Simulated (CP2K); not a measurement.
# SVWN5/aug-cc-pVTZ run of PH3 (phosphine)

What is the vertical singlet–triplet gap of PH3 (phosphine) at SVWN5/aug-cc-pVTZ? 

Program for the calculation: CP2K 2026.2.

**Measured values to compare with.**

NIST CCCBDB quotes, for the gas: dipole moment 0.58 D.

The runs below are set against these values where they give the same quantity.

## (1) The system as given

The species is PH3 (4 atoms), meant as a singlet with charge 0. SMILES: `P`. The shape is that of a PBE0-D4/def2-TZVP optimisation.

Bond lengths: P1–H2 1.420 Å, P1–H3 1.420 Å, P1–H4 1.420 Å. Angles: H2–P1–H3 93.1°, H2–P1–H4 93.1°, H3–P1–H4 93.1°.

## (2) The energy at SVWN5/aug-cc-pVTZ

The input, molecule.xyz:

```xyz
4

P      0.346000    -0.326500    -0.332800
H      0.630900    -0.034000     1.027000
H     -1.005500    -0.663000    -0.057200
H      0.028700     1.023500    -0.636900
```

The input, gas.inp:

```
&GLOBAL
 PROJECT_NAME gas
 RUN_TYPE ENERGY
 PRINT_LEVEL MEDIUM
&END GLOBAL
&FORCE_EVAL
 METHOD QUICKSTEP
 &DFT
  BASIS_SET_FILE_NAME ./aug_cc_pvtz.basis
  POTENTIAL_FILE_NAME POTENTIAL
  # Quickstep
  &QS
   METHOD GAPW
   EPS_DEFAULT 1.0E-10
  &END QS
  # real-space grids
  &MGRID
   CUTOFF 280
   REL_CUTOFF 50
   NGRIDS 4
  &END MGRID
  &POISSON
   PERIODIC NONE
   POISSON_SOLVER MULTIPOLE
  &END POISSON
  # self-consistent field
  &SCF
   SCF_GUESS ATOMIC
   EPS_SCF 1.0E-07
   MAX_SCF 150
   ADDED_MOS 3
   &DIAGONALIZATION
    ALGORITHM STANDARD
   &END DIAGONALIZATION
   &MIXING
    METHOD DIRECT_P_MIXING
    ALPHA 0.4
   &END MIXING
  &END SCF
  # exchange and correlation
  &XC
   &XC_FUNCTIONAL
    &LDA_X
    &END LDA_X
    &LDA_C_VWN
    &END LDA_C_VWN
   &END XC_FUNCTIONAL
  &END XC
  # extra output
  &PRINT
   &MOMENTS
    PERIODIC F
    REFERENCE COM
    MAX_MOMENT 1
   &END MOMENTS
   &MO ON
    ENERGIES T
    OCCUPATION_NUMBERS T
    NDIGITS 6
    &EACH
     QS_SCF 0
    &END EACH
    ADD_LAST NUMERIC
   &END MO
   &LOWDIN ON
   &END LOWDIN
   &HIRSHFELD OFF
   &END HIRSHFELD
  &END PRINT
 &END DFT
 &SUBSYS
  # vacuum box
  &CELL
   ABC 10.2 10.3 10.3
   PERIODIC NONE
  &END CELL
  &TOPOLOGY
   COORD_FILE_NAME molecule.xyz
   COORD_FILE_FORMAT XYZ
   &CENTER_COORDINATES
   &END CENTER_COORDINATES
  &END TOPOLOGY
  &KIND P
   BASIS_SET aug-cc-pVTZ
   POTENTIAL ALL
   LEBEDEV_GRID 194
   RADIAL_GRID 100
  &END KIND
  &KIND H
   BASIS_SET aug-cc-pVTZ
   POTENTIAL ALL
   LEBEDEV_GRID 194
   RADIAL_GRID 100
  &END KIND
 &END SUBSYS
&END FORCE_EVAL
```

Launch:

```console
$ OMP_NUM_THREADS=1 cp2k.psmp gas.inp > gas.out
```

Standard output:

```text
CP2K| version string:                                       CP2K version 2026.2
[...]
 GLOBAL| Method name                                                        CP2K
[...]
 GLOBAL| Run type                                                         ENERGY
[...]
 DFT| Spin restricted Kohn-Sham (RKS) calculation                            RKS
 DFT| Multiplicity                                                             1
[...]
 DFT| Charge                                                                   0
[...]
 FUNCTIONAL| LDA_X:
[...]
 FUNCTIONAL| LDA_C_VWN:
[...]
 QS| Method:                                                                GAPW
[...]
 QS| Density cutoff [a.u.]:                                                140.0
[...]
 QS| Relative density cutoff [a.u.]:                                        25.0
[...]
                             - Atoms:                                          4
[...]
                             - Spherical basis functions:                    119
[...]
 Number of electrons:                                                         18
[...]
     1 P_Mix/Diag. 0.40E+00    1.0     0.94202852      -341.8577130567 -3.42E+02
[...]
    13 DIIS/Diag.  0.48E-07    1.1     0.00000006      -341.8582677144 -2.27E-13
  *** SCF run converged in    13 steps ***
[...]
  Overlap energy of the core charge distribution:               0.00000025770792
  Self energy of the core charge distribution:               -151.83916175828861
  Core Hamiltonian energy:                                   -192.21631454388532
  Hartree energy:                                              33.23214444200772
  Exchange-correlation energy:                                 -3.75699193221313
[...]
                     Mulliken Population Analysis
 #  Atom  Element  Kind  Atomic population                           Net charge
       1     P        1         15.225722                             -0.225722
       2     H        2          0.924796                              0.075204
       3     H        2          0.924704                              0.075296
       4     H        2          0.924778                              0.075222
 # Total charge                             18.000000                 -0.000000
[...]
  Dipole moment [Debye]
    X= -0.4173514E+00 Y=  0.3933039E+00 Z=  0.4007977E+00  Total=      0.6996492
 ENERGY| Total FORCE_EVAL ( QS ) energy [hartree]           -341.858267714375472
[...]
```

Wall time 16 s (1 thread of Arm Neoverse N1, shared host); peak memory 0.57 GiB.

## (3) The triplet

The input, gas.inp:

```
&FORCE_EVAL
   METHOD Quickstep
   &DFT
      BASIS_SET_FILE_NAME ./aug_cc_pvtz.basis
      POTENTIAL_FILE_NAME POTENTIAL
      MULTIPLICITY 3
      UKS T
      &QS
         METHOD GAPW
         EPS_DEFAULT 1.0E-10
      &END QS
      &MGRID
         CUTOFF 280
         REL_CUTOFF 50
         NGRIDS 4
      &END MGRID
      &POISSON
         PERIODIC NONE
         POISSON_SOLVER MULTIPOLE
      &END POISSON
      &SCF
         SCF_GUESS ATOMIC
         EPS_SCF 1.0E-06
         MAX_SCF 40
         &OT
            MINIMIZER DIIS
            PRECONDITIONER FULL_ALL
         &END OT
         &OUTER_SCF
            EPS_SCF 1.0E-06
            MAX_SCF 5
         &END OUTER_SCF
      &END SCF
      &XC
         &XC_FUNCTIONAL
            &LDA_X
            &END LDA_X
            &LDA_C_VWN
            &END LDA_C_VWN
         &END XC_FUNCTIONAL
      &END XC
      &PRINT
         &MOMENTS
            PERIODIC F
            REFERENCE COM
            MAX_MOMENT 1
         &END MOMENTS
         &MO_CUBES
            NLUMO 5
            NHOMO -1
            WRITE_CUBE F
         &END MO_CUBES
         &LOWDIN ON
         &END LOWDIN
         &HIRSHFELD OFF
         &END HIRSHFELD
      &END PRINT
   &END DFT
   &SUBSYS
      &CELL
         ABC 10.2 10.3 10.3
         PERIODIC NONE
      &END CELL
      &COORD
         P      5.633300     4.643250     4.622150
         H      5.918200     4.935750     5.981950
         H      4.281800     4.306750     4.897750
         H      5.316000     5.993250     4.318050
      &END COORD
      &KIND P
         BASIS_SET aug-cc-pVTZ
         POTENTIAL ALL
         LEBEDEV_GRID 194
         RADIAL_GRID 100
      &END KIND
      &KIND H
         BASIS_SET aug-cc-pVTZ
         POTENTIAL ALL
         LEBEDEV_GRID 194
         RADIAL_GRID 100
      &END KIND
   &END SUBSYS
&END FORCE_EVAL
&GLOBAL
   PROJECT gas
   RUN_TYPE ENERGY
   PRINT_LEVEL MEDIUM
&END GLOBAL
```

Launch:

```console
$ OMP_NUM_THREADS=1 cp2k.psmp gas.inp > gas.out
```

Standard output, cut to the lines that bear on the results:

```text
CP2K| version string:                                       CP2K version 2026.2
[...]
 GLOBAL| Method name                                                        CP2K
[...]
 GLOBAL| Run type                                                         ENERGY
[...]
 DFT| Spin unrestricted (spin-polarized) Kohn-Sham calculation               UKS
 DFT| Multiplicity                                                             3
[...]
 DFT| Charge                                                                   0
[...]
 FUNCTIONAL| LDA_X:
[...]
 FUNCTIONAL| LDA_C_VWN:
[...]
 QS| Method:                                                                GAPW
[...]
 QS| Density cutoff [a.u.]:                                                140.0
[...]
 QS| Relative density cutoff [a.u.]:                                        25.0
[...]
                             - Atoms:                                          4
[...]
                             - Spherical basis functions:                    119
[...]
 Number of electrons:                                                         10
[...]
     1 OT DIIS     0.15E+00    1.7     0.21058247      -318.0903874152 -3.18E+02
[...]
    34 OT DIIS     0.15E+00    2.0     0.00000075      -341.6375233300 -2.85E-08
  *** SCF run converged in    34 steps ***
[...]
  Overlap energy of the core charge distribution:               0.00000025770792
  Self energy of the core charge distribution:               -151.83916175828861
  Core Hamiltonian energy:                                   -192.09458061456093
  Hartree energy:                                              33.35300184746932
  Exchange-correlation energy:                                 -3.73919064307469
[...]
                     Mulliken Population Analysis
 #  Atom  Element  Kind  Atomic population (alpha,beta) Net charge  Spin moment
       1     P        1         8.449452     6.837580    -0.287032     1.611872
       2     H        2         0.421537     0.442032     0.136431    -0.020495
       3     H        2         0.565986     0.359814     0.074200     0.206172
       4     H        2         0.563025     0.360574     0.076401     0.202451
 # Total charge and spin       10.000000     8.000000    -0.000000     2.000000
[...]
  Dipole moment [Debye]
    X= -0.2857858E+00 Y=  0.2314235E+00 Z=  0.1658001E+00  Total=      0.4033858
[...]
 HOMO - LUMO gap [eV] :    2.448973
 ENERGY| Total FORCE_EVAL ( QS ) energy [hartree]           -341.637523329967280
[...]
```

Run time: 2.6 min. Hardware: 1 thread of Arm Neoverse N1, shared host; peak memory 0.62 GiB.

## (4) Outcome

At SVWN5/aug-cc-pVTZ:

| quantity | value |
| --- | --- |
| singlet: total energy | -341.85827 Eh |
| singlet: dipole moment | 0.70 D |
| singlet: HOMO energy | -6.76 eV |
| singlet: LUMO energy | -0.66 eV |
| singlet: HOMO–LUMO gap | 6.10 eV |
| triplet: total energy | -341.63752 Eh |
| triplet: dipole moment | 0.40 D |
| triplet: HOMO energy (highest over α and β) | -1.51 eV |
| triplet: ⟨S²⟩ | 2.003 |
| vertical energy of the triplet above the singlet | 6.007 eV |

What this shows: At this shape the triplet lies 6.01 eV (139 kcal/mol) above the singlet. At SVWN5/aug-cc-pVTZ: The measured dipole moment is 0.58 D (NIST CCCBDB); the computed value is 0.12 D (21 %) too high.
